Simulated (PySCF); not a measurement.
**RPA@PBE/STO-6G run of BH4O− (SMILES [BH3-]O)**

Aim: the vertical ionisation energy of BH4O− at RPA@PBE/STO-6G, from 2 runs. The job is set up through a Python script.

Program for the calculation: PySCF 2.14.0.

### 1 Starting point

BH4O−: 6 atoms, total charge -1, spin state singlet. As SMILES, `[BH3-]O`. Geometry: a GFN2-xTB relaxation, a rough one for these elements and not checked as a minimum.

Bond lengths: B1–O2 1.506 Å, B1–H3 1.247 Å, B1–H4 1.218 Å, B1–H5 1.247 Å, O2–H6 0.957 Å. Angles: B1–O2–H6 105.4°, O2–B1–H3 110.8°, O2–B1–H4 108.0°, O2–B1–H5 110.8°, H3–B1–H4 109.7°, H3–B1–H5 107.7°, H4–B1–H5 109.8°.

### 2 A single-point energy at RPA@PBE/STO-6G

Contents of job.py:

```python
from pyscf import gto, dft
from pyscf.gw.rpa import RPA

molecule = gto.Mole()
molecule.atom = '''
B     -0.141106    -0.328208    -0.597947
O     -0.025606     1.920321     1.141357
H      2.008288    -1.229286    -0.944372
H     -1.024798     0.368818    -2.606443
H     -1.490994    -2.026750     0.319420
H      0.674198     1.295086     2.688003
'''
molecule.verbose = 4
molecule.charge = -1
molecule.unit = 'bohr'
molecule.basis = 'sto-6g'
molecule.max_memory = 1860
molecule.build()

mf = dft.RKS(molecule, xc='pbe')
mf.conv_tol = 1e-10
mf.grids.level = 5
mf.kernel()
if not mf.converged:
    mf = mf.newton().run(mf.mo_coeff, mf.mo_occ)

rpa = RPA(mf, frozen=2)
rpa.kernel()
e_exx = mf.to_hf().energy_tot(mf.make_rdm1())
e_tot = e_exx + rpa.e_corr
print('Final energy', e_tot)
```

On the command line:

```bash
$ OMP_NUM_THREADS=1 python job.py
```

Output:

```text
PySCF version 2.14.0

[INPUT] num. atoms = 6
[INPUT] num. electrons = 18
[INPUT] charge = -1
[INPUT] spin (= nelec alpha-beta = 2S) = 0
[INPUT] symmetry False subgroup None
[INPUT] Mole.unit = bohr
[INPUT] Symbol           X                Y                Z      unit          X                Y                Z       unit  Magmom
[INPUT]  1 B     -0.074670079524  -0.173680194042  -0.316419925738 AA   -0.141106000000  -0.328208000000  -0.597947000000 Bohr   0.0
[INPUT]  2 O     -0.013550111663   1.016190110851   0.603980113924 AA   -0.025606000000   1.920321000000   1.141357000000 Bohr   0.0
[INPUT]  3 H      1.062740242564  -0.650510136903  -0.499740141031 AA    2.008288000000  -1.229286000000  -0.944372000000 Bohr   0.0
[INPUT]  4 H     -0.542299747396   0.195170080577  -1.379270237162 AA   -1.024798000000   0.368818000000  -2.606443000000 Bohr   0.0
[INPUT]  5 H     -0.789000046418  -1.072509912232   0.169029784712 AA   -1.490994000000  -2.026750000000   0.319420000000 Bohr   0.0
[INPUT]  6 H      0.356770217248   0.685329997382   1.422429930485 AA    0.674198000000   1.295086000000   2.688003000000 Bohr   0.0

nuclear repulsion = 33.2722485441612
number of shells = 10
number of NR pGTOs = 84
number of NR cGTOs = 14
basis = sto-6g
ecp = {}

******** <class 'pyscf.dft.rks.RKS'> ********
method = RKS
initial guess = minao
damping factor = 0
level_shift factor = 0
DIIS = <class 'pyscf.scf.diis.CDIIS'>
diis_start_cycle = 1
diis_space = 8
diis_damp = 0
SCF conv_tol = 1e-10
SCF conv_tol_grad = None
SCF max_cycles = 50
direct_scf = True
direct_scf_tol = 1e-13
XC library pyscf.dft.libxc version 7.0.0
    S. Lehtola, C. Steigemann, M. J.T. Oliveira, and M. A.L. Marques.,  SoftwareX 7, 1–5 (2018)
XC functionals = pbe
    J. P. Perdew, K. Burke, and M. Ernzerhof.,  Phys. Rev. Lett. 77, 3865 (1996)
    J. P. Perdew, K. Burke, and M. Ernzerhof.,  Phys. Rev. Lett. 78, 1396 (1997)
    J. P. Perdew, K. Burke, and M. Ernzerhof.,  Phys. Rev. Lett. 77, 3865 (1996)
    J. P. Perdew, K. Burke, and M. Ernzerhof.,  Phys. Rev. Lett. 78, 1396 (1997)
radial grids:
    Treutler-Ahlrichs [JCP 102, 346 (1995); DOI:10.1063/1.469408] (M4) radial grids

becke partition: Becke, JCP 88, 2547 (1988); DOI:10.1063/1.454033
pruning grids: <function nwchem_prune>
grids dens level: 5
symmetrized grids: False
atomic radii adjust function: <function treutler_atomic_radii_adjust>
small_rho_cutoff = 0
Set gradient conv threshold to 1e-05
Initial guess from minao.
tot grids = 180296
init E= -101.853227565459
  HOMO = -0.271564626773443  LUMO = 0.192136733597255  gap/eV = 12.61796
cycle= 1 E= -101.755482993801  delta_E= 0.0977  |g|= 0.525  |ddm|= 2.58
  HOMO = 0.419191702665805  LUMO = 0.693627992339206  gap/eV = 7.46779
cycle= 2 E= -101.710961944764  delta_E= 0.0445  |g|= 0.666  |ddm|= 1.71
  HOMO = 0.246371740631769  LUMO = 0.603493178066316  gap/eV = 9.71777
cycle= 3 E= -101.852712256987  delta_E= -0.142  |g|= 0.0506  |ddm|= 0.995
  HOMO = 0.248409615535739  LUMO = 0.604736657741458  gap/eV = 9.69615
cycle= 4 E= -101.853558408491  delta_E= -0.000846  |g|= 0.0168  |ddm|= 0.0974
  HOMO = 0.249149860311488  LUMO = 0.605598678527646  gap/eV = 9.69947
cycle= 5 E= -101.853657154976  delta_E= -9.87e-05  |g|= 0.00119  |ddm|= 0.0248
  HOMO = 0.248840984767588  LUMO = 0.605004868880078  gap/eV = 9.69171
cycle= 6 E= -101.85365790549  delta_E= -7.51e-07  |g|= 0.000114  |ddm|= 0.00291
  HOMO = 0.248831365269523  LUMO = 0.605010515286645  gap/eV = 9.69213
cycle= 7 E= -101.853657910902  delta_E= -5.41e-09  |g|= 8.71e-06  |ddm|= 0.000246
  HOMO = 0.248829120527782  LUMO = 0.605008753066304  gap/eV = 9.69214
cycle= 8 E= -101.85365791093  delta_E= -2.77e-11  |g|= 2.35e-07  |ddm|= 1.46e-05
  HOMO = 0.2488289717104  LUMO = 0.605008632364406  gap/eV = 9.69214
Extra cycle  E= -101.853657910929  delta_E= 2.56e-13  |g|= 2.25e-07  |ddm|= 6.48e-07
converged SCF energy = -101.853657910929
ETB for O: l = 0, exps = 0.491761212 * 2^n , n = 0..12
ETB for O: l = 1, exps = 0.491761212 * 2^n , n = 0..10
ETB for O: l = 2, exps = 0.491761212 * 2^n , n = 0..7
ETB for B: l = 0, exps = 0.2185605 * 2^n , n = 0..12
ETB for B: l = 1, exps = 0.2185605 * 2^n , n = 0..9
ETB for B: l = 2, exps = 0.2185605 * 2^n , n = 0..7
ETB for H: l = 0, exps = 0.200224856 * 2^n , n = 0..8

WARN: Even tempered Gaussians are generated as DF auxbasis for  O B H

******** <class 'pyscf.gw.rpa.RPA'> ********
method = RPA
nocc = 7  nmo = 12
frozen orbitals = 2
mem_avail = 1669.96  mem_blk = 0.00  auxlen = 205

******** <class 'pyscf.df.df.DF'> ********
auxbasis = auxmol.basis = {'O': [[0, [np.float64(2014.253924352), 1]], [0, [np.float64(1007.126962176), 1]], [0, [np.float64(503.563481088), 1]], [0, [np.float64(251.781740544), 1]], [0, [np.float64(125.890870272), 1]], [0, [np.float64(62.945435136), 1]], [0, [np.float64(31.472717568), 1]], [0, [np.float64(15.736358784), 1]], [0, [np.float64(7.868179392), 1]], [0, [np.float64(3.934089696), 1]], [0, [np.float64(1.967044848), 1]], [0, [np.float64(0.983522424), 1]], [0, [np.float64(0.491761212), 1]], [1, [np.float64(503.563481088), 1]], [1, [np.float64(251.781740544), 1]], [1, [np.float64(125.890870272), 1]], [1, [np.float64(62.945435136), 1]], [1, [np.float64(31.472717568), 1]], [1, [np.float64(15.736358784), 1]], [1, [np.float64(7.868179392), 1]], [1, [np.float64(3.934089696), 1]], [1, [np.float64(1.967044848), 1]], [1, [np.float64(0.983522424), 1]], [1, [np.float64(0.491761212), 1]], [2, [np.float64(62.945435136), 1]], [2, [np.float64(31.472717568), 1]], [2, [np.float64(15.736358784), 1]], [2, [np.float64(7.868179392), 1]], [2, [np.float64(3.934089696), 1]], [2, [np.float64(1.967044848), 1]], [2, [np.float64(0.983522424), 1]], [2, [np.float64(0.491761212), 1]]], 'B': [[0, [np.float64(895.223808), 1]], [0, [np.float64(447.611904), 1]], [0, [np.float64(223.805952), 1]], [0, [np.float64(111.902976), 1]], [0, [np.float64(55.951488), 1]], [0, [np.float64(27.975744), 1]], [0, [np.float64(13.987872), 1]], [0, [np.float64(6.993936), 1]], [0, [np.float64(3.496968), 1]], [0, [np.float64(1.748484), 1]], [0, [np.float64(0.874242), 1]], [0, [np.float64(0.437121), 1]], [0, [np.float64(0.2185605), 1]], [1, [np.float64(111.902976), 1]], [1, [np.float64(55.951488), 1]], [1, [np.float64(27.975744), 1]], [1, [np.float64(13.987872), 1]], [1, [np.float64(6.993936), 1]], [1, [np.float64(3.496968), 1]], [1, [np.float64(1.748484), 1]], [1, [np.float64(0.874242), 1]], [1, [np.float64(0.437121), 1]], [1, [np.float64(0.2185605), 1]], [2, [np.float64(27.975744), 1]], [2, [np.float64(13.987872), 1]], [2, [np.float64(6.993936), 1]], [2, [np.float64(3.496968), 1]], [2, [np.float64(1.748484), 1]], [2, [np.float64(0.874242), 1]], [2, [np.float64(0.437121), 1]], [2, [np.float64(0.2185605), 1]]], 'H': [[0, [np.float64(51.257563136), 1]], [0, [np.float64(25.628781568), 1]], [0, [np.float64(12.814390784), 1]], [0, [np.float64(6.407195392), 1]], [0, [np.float64(3.203597696), 1]], [0, [np.float64(1.601798848), 1]], [0, [np.float64(0.800899424), 1]], [0, [np.float64(0.400449712), 1]], [0, [np.float64(0.200224856), 1]]]}
Lowest orbital energy difference:  3.5618e-01
E(RPA) = -101.553326722887  E_corr = -0.171693632566172  E_hf = -101.381633090321
Final energy -101.55342386151328
```

Wall time 2.4 s (1 thread of Arm Neoverse V2, shared host); peak memory 0.18 GiB.

### 3 Doublet neutral BH4O, same level

Contents of job.py:

```python
from pyscf import gto, dft
from pyscf.gw.urpa import URPA

mol = gto.Mole()
mol.atom = [
    ('B', (-0.074670, -0.173680, -0.316420)),
    ('O', (-0.013550, 1.016190, 0.603980)),
    ('H', (1.062740, -0.650510, -0.499740)),
    ('H', (-0.542300, 0.195170, -1.379270)),
    ('H', (-0.789000, -1.072510, 0.169030)),
    ('H', (0.356770, 0.685330, 1.422430)),
]
mol.basis = 'sto-6g'
mol.max_memory = 1860
mol.charge = 0
mol.spin = 1
mol.verbose = 3
mol.build()

ks = dft.UKS(mol, xc='pbe')
ks.conv_tol = 1e-10
ks.grids.level = 5
ks.kernel()
if not ks.converged:
    ks = ks.newton().run(ks.mo_coeff, ks.mo_occ)

rpa = URPA(ks, frozen=2)
rpa.kernel()
e_exx = ks.to_hf().energy_tot(ks.make_rdm1())
etot = e_exx + rpa.e_corr
print(f'total energy: {etot:.8f} hartree')
```

On the command line:

```bash
$ OMP_NUM_THREADS=1 python job.py
```

Output:

```text
converged SCF energy = -101.89520739773  <S^2> = 0.75190886  2S+1 = 2.001908

WARN: Even tempered Gaussians are generated as DF auxbasis for  O B H

E(URPA) = -101.620890108207  E_corr = -0.214685903800451  E_hf = -101.406204204407
total energy: -101.62043530 hartree
```

Run time: 3.9 s. Hardware: 1 thread of Arm Neoverse V2, shared host; peak memory 0.18 GiB.

### 4 Results

Level: RPA@PBE/STO-6G, 2 core orbitals frozen.

| quantity | value |
| --- | --- |
| singlet BH4O−: total energy | -101.55342 Eh |
| singlet BH4O−: HOMO energy (PBE Kohn–Sham orbitals) | 6.77 eV |
| singlet BH4O−: LUMO energy (PBE Kohn–Sham orbitals) | 16.46 eV |
| singlet BH4O−: HOMO–LUMO gap (PBE Kohn–Sham orbitals) | 9.69 eV |
| singlet BH4O−: RPA correlation energy (valence) | -171.7 mEh |
| doublet neutral BH4O: total energy | -101.62044 Eh |
| doublet neutral BH4O: dipole moment (PBE Kohn–Sham density) | 2.78 D |
| doublet neutral BH4O: HOMO energy (PBE Kohn–Sham orbitals) (highest over α and β) | -5.06 eV |
| doublet neutral BH4O: LUMO energy (PBE Kohn–Sham orbitals) (lowest over α and β) | -4.04 eV |
| doublet neutral BH4O: RPA correlation energy (valence) | -214.7 mEh |
| doublet neutral BH4O: ⟨S²⟩ | 0.752 |
| vertical ionisation energy (to the doublet neutral) | -1.823 eV |

The species is unbound against losing an electron at this level, by 1.82 eV (−42 kcal/mol); missing correlation or diffuse functions can give that sign where the real anion is bound. The HOMO of this anion lies above zero, so its frontier levels hang on the basis. Mulliken charges (singlet BH4O−) of the mean-field density run from -0.42 on O2 to +0.11 on H6; they depend strongly on the basis. The HOMO (singlet BH4O−) lies at positive energy, 6.77 eV, as semi-local functionals often give for anions: the electron is unbound at this level or held by a compact basis; values depend on the basis. Mulliken charges (doublet neutral BH4O) of the mean-field density run from -0.13 on O2 to +0.27 on H6.
